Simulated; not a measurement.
According to the unnamed program at the PBE level (PAW), GeO₂ in the rutile structure (P4_2/mnm) relaxes to a = 4.487 Å, c = 2.905 Å. Ge has 6 nearest neighbours from 1.90 Å (octahedral); O has 3 nearest neighbours from 1.90 Å (trigonal planar). Its formation energy from the elements is -1.57 eV/atom, with no fitted shifts.

The Kohn–Sham gap is 1.23 eV (direct). The valence maximum lies at Γ and the conduction minimum at Γ. Gap from PBE with spin–orbit coupling: 1.23 eV. Electrons at the band edge weigh 0.19, 0.22, 0.22 mₑ (principal values). The hole mass is 1.2, 1.2, 1.9 mₑ (principal values).

The bulk modulus is 188 GPa.

Measured, for comparison: gap (eV) 4.68 [direct (forbidden), UV absorption; temperature not stated; as given in Kelsey A. Mengle, Sieun Chae, Emmanouil Kioupakis, Journal of Applied Physics (2019), arXiv:1905.10301] against 1.23 (1.23 with spin–orbit coupling); a (Å) 4.397 [temperature not stated; as given in Shoichiro Saito, Tomoya Ono, Japanese Journal of Applied Physics (2011), arXiv:1008.4998] against 4.487; c (Å) 2.862 [room temperature; as given in Zenji Hiroi, Progress in Solid State Chemistry (2015), arXiv:1503.02262] against 2.905. The calculation is for a static lattice.

The PBE relaxation kept the symmetry of its start. The references are the lowest solids computed at this level, not always the standard phases (solids in place of the gases). Spin–orbit coupling is left out wherever it is not named.

Potentials: the later of the program's two PAW sets.
